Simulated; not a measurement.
# BNH+ (triplet): one geometry, many settings

What do other methods and options give for BNH+ (triplet) at this geometry, and how long do they take?

Computed with an electronic-structure code, Gaussian basis. Level: the settings change from run to run.

18 further runs of the same task are left out: 9 that didn't finish, 9 set aside as unsound or not needed.

## Step 1: The geometry

The geometry is a PBE0/def2-TZVP stationary point (not a proven minimum) of the parent state, kept for this charge and spin.

3 atoms, charge 1, spin multiplicity 3.

Atoms are counted from 1 here; the program's logs count them from 0.

Bond lengths: B1–N2 1.503 Å, B1–H3 1.206 Å. Angles: N2–B1–H3 117.0°.

As a file:

```tsv
atom	x (Å)	y (Å)	z (Å)
B1	0.00000	-0.18523	0.77297
N2	0.00000	0.08743	-0.70502
H3	0.00000	0.77181	1.50645
```

## Step 2: CCSD(T) on ROHF/6-31G

Input file in.yaml:

```yaml
crystal:
  periodic: [false, false, false]
  atoms:
    - {symbol: B, position_ang: [0.000000, -0.185227, 0.772970]}
    - {symbol: N, position_ang: [0.000000, 0.087426, -0.705019]}
    - {symbol: H, position_ang: [0.000000, 0.771807, 1.506451]}
basis:
  gaussian: {orbitals: 6-31G}
total_charge: 1
magnetization: {spin_polarized: false, initial_magnetization: 2}
correlation: {method: ccsd_t, electrons: valence}
accuracy: high
```

Started as:

```sh
> dft run in.yaml --threads 1 --pin off --events-out ev --progress --plain --max-ram 2393MiB
```

Output (excerpt; [...] marks lines left out):

```text
Functional definition: HF
  name "HF"
  cite "Fock, Z. Phys. 61, 126 (1930) doi:10.1007/BF01340294"
  parent pbe
[...]
480 factors; integrals over basis functions are off by at most 3.5e-9 eV
[...]
mean field -2155.35541912 eV, -79.2078507003 hartree, gradient 2.1e-8 eV, S^2 2.000000; 4 other end points of the search recorded, 0 dependent functions left out
[...]
determinant -2155.35541912 eV, -79.2078507003 hartree, with singles and doubles -2158.81880424 eV, -79.3351277560 hartree
determinant -2153.48345192 eV, -79.1390571745 hartree, with singles and doubles -2157.34674813 eV, -79.2810306916 hartree
determinant -2153.31399238 eV, -79.1328296515 hartree, with singles and doubles -2157.16706340 eV, -79.2744273997 hartree
2 core orbitals not correlated: weight in the atoms' cores, before any rotation towards them, 1.000 or more for the frozen orbitals, at most 0.000 for the correlated occupied ones
reference -2155.35541912 eV, -79.2078507003 hartree; 5, 3 occupied and 13, 15 virtual orbitals, 480 factors
second order -2.69512056 eV of doubles, -0.04905541 eV of singles
cycle   1  -3.46648737 eV  change   -3.1e-3 eV  update   7.9e-3
[...]
cycle  31  -3.48700510 eV  change  -3.2e-10 eV  update  7.1e-10
perturbative correction -0.13818286 eV, -0.0050781264 hartree
Total energy: -2158.98060708 eV, -79.3410739006 hartree
```

It took 0.9 s on 1 thread of Arm Neoverse V1, shared host.

From the report: correlation -3.6252 eV; T1 0.065; largest double amplitude 0.08.

## Step 3: BCCD on ROHF/def2-SVP

Changes to in.yaml since step 2:

```diff
@@ -7,6 +7,6 @@
 basis:
-  gaussian: {orbitals: 6-31G}
+  gaussian: {orbitals: def2-SVP}
 total_charge: 1
 magnetization: {spin_polarized: false, initial_magnetization: 2}
-correlation: {method: ccsd_t, electrons: valence}
-accuracy: high
+correlation: {method: bccd, electrons: outside_noble_gas}
+scf: {omitted_lower_state_checks: [cluster_reference]}
```

The command is unchanged.

Output (excerpt; [...] marks lines left out):

```text
Functional definition: HF
  name "HF"
  cite "Fock, Z. Phys. 61, 126 (1930) doi:10.1007/BF01340294"
  parent pbe
[...]
339 factors; integrals over basis functions are off by at most 1.1e-3 eV
[...]
mean field -2154.31113256 eV, -79.1694738771 hartree, gradient 2.8e-6 eV, S^2 2.000000; 3 other end points of the search recorded, 0 dependent functions left out
2 core orbitals not correlated: weight in the atoms' cores, before any rotation towards them, 1.000 or more for the frozen orbitals, at most 0.000 for the correlated occupied ones
reference -2154.31113256 eV, -79.1694738771 hartree; 5, 3 occupied and 26, 28 virtual orbitals, 339 factors
second order -4.23838727 eV of doubles, -0.09445021 eV of singles
cycle   1  -4.88546452 eV  change   -5.5e-1 eV  update   8.0e-2
[...]
cycle  18  -5.15697872 eV  change   -2.2e-7 eV  update   5.8e-6
Total energy: -2159.46811129 eV, -79.3589893497 hartree
Checks for a lower state left out: cluster_reference
```

Run time: 0.66 s. Hardware: 1 thread of Arm Neoverse V1, shared host.

From the report: correlation -5.1570 eV; largest double amplitude 0.06.

## Step 4: NEVPT2(10,7)/6-31G

Input file in.yaml:

```yaml
crystal:
  periodic: [false, false, false]
  atoms:
    - {symbol: B, position_ang: [0.000000, -0.185227, 0.772970]}
    - {symbol: N, position_ang: [0.000000, 0.087426, -0.705019]}
    - {symbol: H, position_ang: [0.000000, 0.771807, 1.506451]}
basis:
  gaussian: {orbitals: 6-31G}
total_charge: 1
magnetization: {spin_polarized: false, initial_magnetization: 2}
correlation: {method: sc_nevpt2, electrons: all, active_space: {window: {electrons: 10, orbitals: 7}}}
output: {forces: true}
```

Same command.

Output (excerpt; [...] marks lines left out):

```text
Functional definition: HF
  name "HF"
  cite "Fock, Z. Phys. 61, 126 (1930) doi:10.1007/BF01340294"
  parent pbe
[...]
290 factors; integrals over basis functions are off by at most 2.7e-4 eV
[...]
mean field -2155.35538797 eV, -79.2078495554 hartree, gradient 2.1e-6 eV, S^2 2.000000; 3 other end points of the search recorded, 0 dependent functions left out
reference -2155.35538797 eV, -79.2078495554 hartree; 7, 5 occupied and 13, 15 virtual orbitals, 290 factors
state -2156.25094971 eV, -79.2407608424 hartree
state -2156.25094971 eV, -79.2407608424 hartree; corrected -2157.97027150 eV, -79.3039447529 hartree
WARN: 1 active orbitals are nearly empty or full. The corrections depend on them more than the energy does, and are more stable in an active space without them
[...]
Total energy: -2157.97027150 eV, -79.3039447529 hartree
Atom 0 at     0.000000    -0.185227     0.772970 Å, force     0.000000     2.508890    -1.381184 eV/Å
Atom 1 at     0.000000     0.087426    -0.705019 Å, force     0.000000    -1.254870     0.565410 eV/Å
Atom 2 at     0.000000     0.771807     1.506451 Å, force    -0.000000    -1.254020     0.815774 eV/Å
Dipole moment:     0.000000    -0.302549     0.783997 e Å
```

It took 0.6 s on 1 thread of Arm Neoverse V1, shared host.

From the report: 180 determinants; active occupations 2.00, 2.00, 2.00, 1.91, 1.00, 1.00, 0.10. The report marks this result as in doubt.

## Step 5: NEVPT4(SD)(8,6)/6-31G

Changes to in.yaml since step 4:

```diff
@@ -10,3 +10,2 @@
 magnetization: {spin_polarized: false, initial_magnetization: 2}
-correlation: {method: sc_nevpt2, electrons: all, active_space: {window: {electrons: 10, orbitals: 7}}}
-output: {forces: true}
+correlation: {method: fic_nevpt4_sd, electrons: outside_noble_gas, active_space: {window: {electrons: 8, orbitals: 6}}}
```

Same command.

Output:

```text
Functional definition: HF
  name "HF"
  cite "Fock, Z. Phys. 61, 126 (1930) doi:10.1007/BF01340294"
  parent pbe
  exchange = exact_x
  correlation = 0
290 factors; integrals over basis functions are off by at most 2.7e-4 eV
mean field evaluation 1: about -2151.8210 eV, gradient 2.8e1 eV
mean field evaluation 2: about -2151.8218 eV, gradient 2.7e1 eV
mean field evaluation 4: about -2155.0462 eV, gradient 4.5e0 eV
mean field evaluation 8: about -2155.3560 eV, gradient 7.2e-2 eV
mean field evaluation 16: about -2153.4840 eV, gradient 9.7e-2 eV
mean field -2155.35538797 eV, -79.2078495554 hartree, gradient 2.1e-6 eV, S^2 2.000000; 3 other end points of the search recorded, 0 dependent functions left out
reference -2155.35538797 eV, -79.2078495554 hartree; 7, 5 occupied and 13, 15 virtual orbitals, 290 factors
state -2156.24963041 eV, -79.2407123589 hartree
state -2156.24963041 eV, -79.2407123589 hartree; corrected -2158.79403342 eV, -79.3342174452 hartree
Total energy: -2158.79403342 eV, -79.3342174452 hartree
```

Run time: 0.51 s. Hardware: 1 thread of Arm Neoverse V1, shared host.

From the report: 100 determinants; active occupations 2.00, 2.00, 1.90, 1.00, 1.00, 0.10.

## Step 6: NEVPT4(SD)(2,3)/STO-3G

Input file in.yaml:

```yaml
crystal:
  periodic: [false, false, false]
  atoms:
    - {symbol: B, position_ang: [0.000000, -0.185227, 0.772970]}
    - {symbol: N, position_ang: [0.000000, 0.087426, -0.705019]}
    - {symbol: H, position_ang: [0.000000, 0.771807, 1.506451]}
basis:
  gaussian: {orbitals: STO-3G}
total_charge: 1
magnetization: {spin_polarized: false, initial_magnetization: 2}
hamiltonian: {pseudopotentials: {relativity: scalar}}
correlation: {method: fic_nevpt4_sd, electrons: all, active_space: {window: {electrons: 2, orbitals: 3}}}
scf: {lower_state_search: light}
```

Launched as before.

Output (excerpt; [...] marks lines left out):

```text
Functional definition: HF
  name "HF"
  cite "Fock, Z. Phys. 61, 126 (1930) doi:10.1007/BF01340294"
  parent pbe
[...]
142 factors; integrals over basis functions are off by at most 2.6e-5 eV
[...]
mean field -2130.82913879 eV, -78.3065265228 hartree, gradient 3.0e-6 eV, S^2 2.000000; 3 other end points of the search recorded, 0 dependent functions left out
reference -2130.82913879 eV, -78.3065265228 hartree; 7, 5 occupied and 4, 6 virtual orbitals, 142 factors
state -2130.82913879 eV, -78.3065265228 hartree
state -2130.82913879 eV, -78.3065265228 hartree; corrected -2133.04504349 eV, -78.3879595184 hartree
WARN: 1 active orbitals are nearly empty or full. The corrections depend on them more than the energy does, and are more stable in an active space without them
Total energy: -2133.04504349 eV, -78.3879595184 hartree
Relativity: scalar
```

It took 0.3 s on 1 thread of Arm Neoverse V1, shared host.

From the report: 4 determinants; active occupations 1.00, 1.00, 0.00. The report marks this result as in doubt.

## Step 7: MRCISD+Q(2,9)/6-31G

Input file in.yaml:

```yaml
crystal:
  periodic: [false, false, false]
  atoms:
    - {symbol: B, position_ang: [0.000000, -0.185227, 0.772970]}
    - {symbol: N, position_ang: [0.000000, 0.087426, -0.705019]}
    - {symbol: H, position_ang: [0.000000, 0.771807, 1.506451]}
basis:
  gaussian: {orbitals: 6-31G}
total_charge: 1
magnetization: {spin_polarized: false, initial_magnetization: 2}
correlation: {method: fic_mrcisd_q, electrons: outside_noble_gas, active_space: {window: {electrons: 2, orbitals: 9}}}
scf: {lower_state_search: light}
```

Launched as before.

Output (excerpt; [...] marks lines left out):

```text
Functional definition: HF
  name "HF"
  cite "Fock, Z. Phys. 61, 126 (1930) doi:10.1007/BF01340294"
  parent pbe
[...]
290 factors; integrals over basis functions are off by at most 2.7e-4 eV
[...]
mean field -2155.35538797 eV, -79.2078495554 hartree, gradient 2.1e-6 eV, S^2 2.000000; 3 other end points of the search recorded, 0 dependent functions left out
reference -2155.35538797 eV, -79.2078495554 hartree; 7, 5 occupied and 13, 15 virtual orbitals, 290 factors
state -2155.54970881 eV, -79.2149907148 hartree
contracted CI cycle   1: correlation 0.00000000 eV, 0.0000000000 hartree, residual 1.32e1 eV
contracted CI cycle   2: correlation -2.82556135 eV, -0.1038374642 hartree, residual 2.99e0 eV
contracted CI cycle   3: correlation -3.04878071 eV, -0.1120406247 hartree, residual 1.15e0 eV
contracted CI cycle   4: correlation -3.08647960 eV, -0.1134260332 hartree, residual 5.82e-1 eV
contracted CI cycle   5: correlation -3.09952193 eV, -0.1139053301 hartree, residual 3.57e-1 eV
contracted CI cycle   6: correlation -3.10359117 eV, -0.1140548717 hartree, residual 1.99e-1 eV
contracted CI cycle   7: correlation -3.10476235 eV, -0.1140979118 hartree, residual 1.00e-1 eV
contracted CI cycle   8: correlation -3.10504165 eV, -0.1141081758 hartree, residual 4.55e-2 eV
contracted CI cycle   9: correlation -3.10509184 eV, -0.1141100205 hartree, residual 2.02e-2 eV
contracted CI cycle  10: correlation -3.10510170 eV, -0.1141103826 hartree, residual 8.43e-3 eV
contracted CI cycle  11: correlation -3.10510340 eV, -0.1141104451 hartree, residual 3.58e-3 eV
contracted CI cycle  12: correlation -3.10510367 eV, -0.1141104553 hartree, residual 1.39e-3 eV
state -2155.54970881 eV, -79.2149907148 hartree; corrected -2158.93913845 eV, -79.3395499566 hartree
WARN: 3 active orbitals are nearly empty or full. The corrections depend on them more than the energy does, and are more stable in an active space without them
Total energy: -2158.93913845 eV, -79.3395499566 hartree
```

Wall time 3.6 s (1 thread of Arm Neoverse V1, shared host); peak memory 0.3 GiB.

From the report: 40 determinants; active occupations 0.99, 0.99, 0.01, 0.01, 0.00, 0.00, 0.00, 0.00, 0.00. The report marks this result as in doubt.

## Step 8: All runs side by side

Where basis and cores are those of an earlier FCI/6-31G run (-2159.0229 eV), and the state is the same kind, the miss against it is given. † marks a result that the program doubts.

```tsv
level	correlated	functions	energy (eV)	from FCI (meV)	time
CCSD(T) on ROHF/6-31G	valence	20	-2158.9806	42.3	0.9 s
BCCD on ROHF/def2-SVP	outside noble gas	33	-2159.4681		0.66 s
NEVPT2(10,7)/6-31G †	all	20	-2157.9703		0.6 s
NEVPT4(SD)(8,6)/6-31G	outside noble gas	20	-2158.7940	228.9	0.51 s
NEVPT4(SD)(2,3)/STO-3G (relativity set) †	all	11	-2133.0450		0.3 s
MRCISD+Q(2,9)/6-31G †	outside noble gas	20	-2158.9391	83.8	3.6 s
```

## Step 9: Outcome

```
quantity                                             value
    runs                                                 6
quickest  NEVPT4(SD)(2,3)/STO-3G (relativity set) †, 0.3 s
 slowest                      MRCISD+Q(2,9)/6-31G †, 3.6 s
```

**Reading.** Total energies in different bases, with other cores or another treatment of relativity can't be set against each other. MRCISD+Q(2,9)/6-31G † took 12 times as long as NEVPT4(SD)(2,3)/STO-3G (relativity set) †; the jobs differ in more than the method. Among the correlated runs with a miss given, it spans +42 to +229 meV.
